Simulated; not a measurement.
AlP (zinc blende): values from a third-order Birch-Murnaghan fit to a volume scan beside measured ones. Computed values: r2SCAN (plane waves to 500 eV, PAW, scalar-relativistic). AlP was relaxed with its symmetry unable to fall.

```tsv
quantity	reference	kind	r2SCAN	difference
Lattice constant a (Å)	5.451	measured, corrected to the static lattice	5.479	+0.5 %
Bulk modulus B₀ (GPa)	87.4	measured, corrected to the static lattice	90.5	+3.5 %
```

r2SCAN overestimates the lattice constant a by 0.5 %. For the bulk modulus B₀ it lies within 5 % of the reference.

References as given in: Daniel Mejia-Rodriguez, S. B. Trickey, Physical Review B (2018), arXiv:1807.09216.

(A scan under strain: stresses follow from slopes of the energy per volume, elastic moduli from its curvatures.)
